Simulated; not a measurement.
# AlSiH (triplet): trial inputs and their diagnosis at scale of all distances = 1.526

3 inputs are run for AlSiH (triplet) as typed; the log has to tell whether the result can be used and what must change.

Method: the settings change from run to run; program: unnamed code, Gaussian basis.

14 further runs of the same task are left out: 11 that didn't finish, 3 set aside as unsound or not needed.

## 1. What is computed

The geometry derives from a PBE0/def2-TZVP stationary point (not a proven minimum). All distances are scaled together.

3 atoms, charge 0, spin multiplicity 3.

Atoms are counted from 1 here; the program's logs count them from 0.

No contacts short enough for the rule that draws bonds.

## 2. Input 1

File in.yaml:

```yaml
crystal:
  periodic: [false, false, false]
  atoms:
    - {symbol: Si, position_ang: [0.000000, -0.054877, 1.778419]}
    - {symbol: Al, position_ang: [0.000000, -0.017996, -1.869165]}
    - {symbol: H, position_ang: [0.000000, 2.010845, 0.481348]}
basis:
  gaussian: {orbitals: def2-SVP}
magnetization: {spin_polarized: false, initial_magnetization: 2}
correlation: {method: sc_nevpt2, electrons: valence, active_space: {window: {electrons: 2, orbitals: 1}}}
```

On the command line:

```sh
$ dft run in.yaml --threads 1 --pin off --events-out ev --progress --plain --max-ram 2393MiB
```

The program printed:

```text
Functional definition: HF
  name "HF"
  cite "Fock, Z. Phys. 61, 126 (1930) doi:10.1007/BF01340294"
  parent pbe
  exchange = exact_x
  correlation = 0
377 factors; integrals over basis functions are off by at most 7.8e-4 eV
mean field evaluation 1: about -14450.4902 eV, gradient 7.0e0 eV
mean field evaluation 2: about -14450.4967 eV, gradient 7.0e0 eV
mean field evaluation 4: about -14451.0781 eV, gradient 1.2e0 eV
mean field evaluation 8: about -14451.0964 eV, gradient 1.7e-1 eV
mean field evaluation 16: about -14447.8612 eV, gradient 1.3e1 eV
mean field evaluation 32: about -14450.3409 eV, gradient 7.8e-1 eV
mean field evaluation 64: about -14450.8132 eV, gradient 2.9e0 eV
mean field evaluation 96: about -14450.0168 eV, gradient 5.2e-1 eV
mean field evaluation 128: about -14450.0506 eV, gradient 8.4e-1 eV
mean field -14451.09782461 eV, -531.0680497484 hartree, gradient 1.1e-6 eV, S^2 2.000000; 14 other end points of the search recorded, 0 dependent functions left out
reference -14451.09782461 eV, -531.0680497484 hartree; 15, 13 occupied and 26, 28 virtual orbitals, 377 factors
Error: 2 electrons in 1 orbitals form no window around the highest filled level of the reference
```

Wall time 1.2 s (1 thread of Arm Neoverse V1, shared host).

What is wrong: The run stopped with an error. The active window can't be built from these electrons and orbitals. To mend it, choose counts that fit the spin, the electrons and the basis.

## 3. Input 2

File in.yaml:

```yaml
crystal:
  periodic: [false, false, false]
  atoms:
    - {symbol: Si, position_ang: [0.000000, -0.054877, 1.778419]}
    - {symbol: Al, position_ang: [0.000000, -0.017996, -1.869165]}
    - {symbol: H, position_ang: [0.000000, 2.010845, 0.481348]}
basis:
  gaussian: {orbitals: 6-31G, point_charges: [{charge: -1.00, position_ang: [3.158, 0.428, -0.332]}]}
magnetization: {spin_polarized: false, initial_magnetization: 2}
correlation: {method: sc_nevpt2, electrons: outside_noble_gas, active_space: {window: {electrons: 40, orbitals: 30}}}
```

The command is unchanged.

The program printed:

```text
Functional definition: HF
  name "HF"
  cite "Fock, Z. Phys. 61, 126 (1930) doi:10.1007/BF01340294"
  parent pbe
  exchange = exact_x
  correlation = 0
310 factors; integrals over basis functions are off by at most 1.8e-4 eV
mean field evaluation 1: about -14454.7042 eV, gradient 6.5e0 eV
mean field evaluation 2: about -14454.7050 eV, gradient 6.4e0 eV
mean field evaluation 4: about -14455.2679 eV, gradient 1.3e0 eV
mean field evaluation 8: about -14455.2967 eV, gradient 1.4e-1 eV
mean field evaluation 16: about -14454.4884 eV, gradient 3.8e0 eV
mean field evaluation 32: about -14455.2629 eV, gradient 1.0e0 eV
mean field -14455.29832258 eV, -531.2224152019 hartree, gradient 1.5e-6 eV, S^2 2.000000; 9 other end points of the search recorded, 0 dependent functions left out
reference -14455.29832258 eV, -531.2224152019 hartree; 15, 13 occupied and 13, 15 virtual orbitals, 310 factors
Error: 40 electrons in 30 orbitals form no window around the highest filled level of the reference
```

Wall time 0.36 s (1 thread of Arm Neoverse V1, shared host).

Diagnosis: The run stopped with an error. The active window can't be built from these electrons and orbitals. Cure: choose counts that fit the spin, the electrons and the basis.

## 4. Input 3

File in.yaml:

```yaml
crystal:
  periodic: [false, false, false]
  atoms:
    - {symbol: Si, position_ang: [0.000000, -0.054877, 1.778419]}
    - {symbol: Al, position_ang: [0.000000, -0.017996, -1.869165]}
    - {symbol: H, position_ang: [0.000000, 2.010845, 0.481348]}
basis:
  gaussian: {orbitals: STO-3G}
magnetization: {spin_polarized: false, initial_magnetization: 2}
correlation: {active_space: {ras: {orbitals: [13, 2, 4], electrons: 25, max_holes: 2, max_particles: 2}, fixed_orbitals: true}}
scf: {lower_state_search: light}
```

The command is unchanged.

The program printed:

```text
Functional definition: HF
  name "HF"
  cite "Fock, Z. Phys. 61, 126 (1930) doi:10.1007/BF01340294"
  parent pbe
  exchange = exact_x
  correlation = 0
195 factors; integrals over basis functions are off by at most 3.4e-5 eV
mean field evaluation 1: about -14279.6395 eV, gradient 8.9e0 eV
mean field evaluation 2: about -14279.6528 eV, gradient 8.9e0 eV
mean field evaluation 4: about -14280.3607 eV, gradient 3.8e0 eV
mean field evaluation 8: about -14280.5804 eV, gradient 4.1e-1 eV
mean field evaluation 16: about -14274.4528 eV, gradient 1.4e1 eV
mean field evaluation 32: about -14279.3263 eV, gradient 3.9e-5 eV
mean field evaluation 64: about -14279.0425 eV, gradient 5.5e0 eV
mean field evaluation 96: about -14277.6296 eV, gradient 1.3e1 eV
mean field -14280.58297116 eV, -524.8017444633 hartree, gradient 2.6e-6 eV, S^2 2.000000; 9 other end points of the search recorded, 0 dependent functions left out
reference -14280.58297116 eV, -524.8017444633 hartree; 15, 13 occupied and 4, 6 virtual orbitals, 195 factors
Error: 25 electrons in 19 orbitals form no window around the highest filled level of the reference
```

Wall time 0.33 s (1 thread of Arm Neoverse V1, shared host).

**Diagnosis.** The run stopped with an error. The electron count of the restricted space is wrong. Fix: count the correlated electrons again.

## 5. How the runs ended

```csv
input,level,ended,cause,time
1,"NEVPT2(2,1)/def2-SVP",stopped by an error,the active window can't be built from these electrons and orbitals,1.2 s
2,"NEVPT2(40,30)/6-31G",stopped by an error,the active window can't be built from these electrons and orbitals,0.36 s
3,CISD/STO-3G,stopped by an error,the electron count of the restricted space is wrong,0.33 s
```

3 stopped by an error.
